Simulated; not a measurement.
Input:

Input:
```yaml
crystal:
  lattice:
    - [0.0, 3.0933404035, 3.0933404035]
    - [3.0933404035, 0.0, 3.0933404035]
    - [3.0933404035, 3.0933404035, 0.0]
  atoms:
    - { symbol: In, position: [0.25, 0.25, 0.25] }
    - { symbol: As, position: [0.0, 0.0, 0.0] }
kpoints:
  mp_grid: { grid: [11, 11, 11] }
  band_path:
    path:
      - [[0.0, 0.0, 0.0], [0.5, 0.0, 0.5], [0.625, 0.25, 0.625]]  # Γ-X-U
      - [[0.375, 0.375, 0.75], [0.0, 0.0, 0.0], [0.5, 0.5, 0.5], [0.5, 0.25, 0.75], [0.5, 0.0, 0.5]]  # K-Γ-L-W-X
    npoints: 18
basis: { xc_grid: 2 }
hamiltonian:
  xc: pbe
  pseudopotentials: { paw: { folder: ./paw }, kind: paw }
scf:
  n_extra_bands: 8
  convergence: { dr2_threshold: 0.0000000001 }
  occupations: { method: gaussian, width: 0.05 }
checkpoint: { write: metal.run }
output:
  forces: true
  stress: true
  eigenvalues: true
  cutoff_correction: 700 eV
  dos:
    e_range: [-15.0, 12.0]
    de: 0.05
    nscf_kmesh: { grid: [17, 17, 17] }
    projected: { site_lists: { cell: [As, In] } }
```

Output (shortened):

```
Pseudopotential: In, paw, valence charge 13
Pseudopotential: As, paw, valence charge 15
Functional definition: PBE
Crystal: 2 atoms, lattice volume = 59.199 Å³
Basis set: ecut = 420 eV, 1139 PW (Γ), exchange–correlation on 60×60×60 points (8 copies of the dense FFT grid, shifted against one another)
Bands: 22, of which v1, the nominal top of the filled ones, is band 14 counted from 1 (13 counted from 0)
Symmetry: 24 space group operations
Space group: F-43m (ITA 216), of the structure as read, at distance tolerance 3.9e-5 Å
k-points: 56 of 1331 (time reversal used)
SCF iter   1: F=—  HF=-10454.603875 eV  |F-HF|=—  |Δ(HF+E_count)|=         —  Δρ=2.76e-2  dr2=3.62e-1  ethr=3.10e-3  ⟨swp⟩=6.0  Hψ=6211  notcnv=0
preconditioner: auto → none
SCF iter   2: F=—  HF=-10454.551467 eV  |F-HF|=—  |Δ(HF+E_count)|=   5.24e-2  Δρ=1.25e-2  dr2=6.90e-2  ethr=1.29e-3  ⟨swp⟩=2.0  Hψ=1939  notcnv=0  defer=187
SCF iter   3: F=—  HF=-10454.546084 eV  |F-HF|=—  |Δ(HF+E_count)|=   5.38e-3  Δρ=1.91e-3  dr2=4.45e-3  ethr=2.46e-4  ⟨swp⟩=2.6  Hψ=1885  notcnv=0  defer=187
SCF iter   4: F=—  HF=-10454.544591 eV  |F-HF|=—  |Δ(HF+E_count)|=   1.49e-3  Δρ=6.34e-4  dr2=1.45e-4  ethr=1.59e-5  ⟨swp⟩=2.0  Hψ=2085  notcnv=0  defer=187
SCF iter   5: F=—  HF=-10454.544606 eV  |F-HF|=—  |Δ(HF+E_count)|=   1.48e-5  Δρ=2.33e-4  dr2=1.26e-5  ethr=5.19e-7  ⟨swp⟩=2.0  Hψ=1562  notcnv=0  defer=187
SCF iter   6: F=—  HF=-10454.544623 eV  |F-HF|=—  |Δ(HF+E_count)|=   1.75e-5  Δρ=5.07e-5  dr2=1.64e-6  ethr=4.50e-8  ⟨swp⟩=2.2  Hψ=1556  notcnv=0  defer=187
SCF iter   7: F=—  HF=-10454.544622 eV  |F-HF|=—  |Δ(HF+E_count)|=   8.82e-7  Δρ=7.20e-6  dr2=2.51e-8  ethr=5.86e-9  ⟨swp⟩=2.0  Hψ=1835  notcnv=0  defer=187
SCF iter   8: F=—  HF=-10454.544622 eV  |F-HF|=—  |Δ(HF+E_count)|=   4.04e-8  Δρ=1.43e-6  dr2=1.06e-9  ethr=8.95e-11  ⟨swp⟩=2.0  Hψ=1830  notcnv=0  defer=187
SCF iter   9: F=-10454.544622 eV  HF=-10454.544622 eV  |F-HF|=2.73e-11  |Δ(HF+E_count)|=   1.70e-9  Δρ=1.66e-7  dr2=2.72e-11  ethr=1.00e-12  ⟨swp⟩=10.1  Hψ=6327  notcnv=0
SCF 1 converged in 9 iterations: F = -10454.544622 eV  dr2 = 2.72e-11
NSCF: frozen V_eff on 110 k-points
NSCF: frozen V_eff on 165 k-points
SCF converged after 9 iterations
Free energy (F): -10454.544622 eV
Harris-Foulkes:  -10454.544622 eV  (|F-HF|=2.73e-11)
Internal energy: -10454.544562 eV  (E = F + TS)
E sigma→0 (E₀):  -10454.544592 eV
Entropy (-TS):   -0.000060 eV (-0.030 meV/atom)
Estimated correction to a cutoff of 700 eV: -0.001483 eV
Fermi energy:    6.818946 eV
--- Per-component energies (eV) ---
  E_band       = -337.574536
  E_kinetic    = 315.098712
  E_local      = -3568.657856  (includes V_loc(G=0)·N_el)
  E_nonlocal   = -66.224439
  E_hartree    = 1767.227857
  E_xc         = -212.586109
  E_vxc        = -162.136473  (∫ρ·V_xc dr)
  E_paw        = -6223.169742  (= ΣΔE_a)
  E_vpaw       = -390.110138  (= ΣTr[D̂ρ^β])
  E_aug_tail   = 0.000164  (compensation charges beyond the density's cutoff)
  E_ewald      = -2466.233149
  E_smearing   = -0.000060  (= −TS)
  E_closure    = 0.000000  (closes the sum)
  Σ components = -10454.544622   (vs F -10454.544622, Δ=0.00e0)
  [band-id]    e_kinetic+e_local+e_nonlocal+2·e_hartree+e_vxc+e_vpaw+e_augmentation_tail = -337.574315   (vs E_band -337.574536, Δ=2.21e-4)
--- Forces (eV/Å), atoms counted from 1 ---
  atom   1  In     0.00000000     0.00000000     0.00000000
  atom   2  As     0.00000000     0.00000000     0.00000000
  max |Σ_I F_I| component: 2.12e-16 eV/Å
--- Stress (GPa, compression-positive) ---
       -0.000158       0.000000       0.000000
        0.000000      -0.000158       0.000000
        0.000000       0.000000      -0.000158
  P = ⅓ Tr σ = -0.0002 GPa (-0.002 kbar)
--- Band table (eV; the first three rows and the last of 56) ---
  k-point 0: bands = ["-28.1064", "-28.1064", "-28.1064", "-28.1006", "-28.1006", "-7.4574", "-7.4574", "-7.4574", "-7.3579", "-7.3579", "-4.6402", "6.2592", "6.8032", "6.8032", "6.8032", "10.6851", "10.6851", "10.6851", "14.0869", "16.3484", "16.3484", "17.1418"]
  k-point 1: bands = ["-28.1064", "-28.1064", "-28.1064", "-28.1006", "-28.1006", "-7.4655", "-7.4549", "-7.4549", "-7.3580", "-7.3580", "-4.5643", "5.3212", "6.7080", "6.7080", "7.4843", "10.7050", "10.8297", "10.8297", "14.5672", "15.7599", "15.7599", "16.7715"]
  k-point 2: bands = ["-28.1064", "-28.1064", "-28.1064", "-28.1005", "-28.1005", "-7.4864", "-7.4486", "-7.4486", "-7.3578", "-7.3578", "-4.3472", "4.1008", "6.4822", "6.4822", "7.8787", "11.1063", "11.1480", "11.1480", "15.2217", "15.2913", "15.2913", "16.7702"]
  k-point 55: bands = ["-28.1064", "-28.1063", "-28.1060", "-28.1005", "-28.1003", "-7.5800", "-7.4184", "-7.3997", "-7.3695", "-7.3511", "-2.8914", "1.3937", "3.9779", "4.4749", "10.3075", "11.1476", "11.8905", "13.0610", "15.7640", "17.5532", "18.5553", "19.1147"]
```

Cost: around 18 core-seconds (rough) on shared cores.

The PBE relaxation kept the symmetry of its start. The measured gap is 0.44 eV (E0, Γ; static lattice; as given in arXiv:2302.06325), which this level misses. Scalar-relativistic: spin–orbit coupling is off unless named, which matters more the heavier the elements.

Potentials: the earlier of the program's two PAW sets.

The program is a plane-wave DFT code.
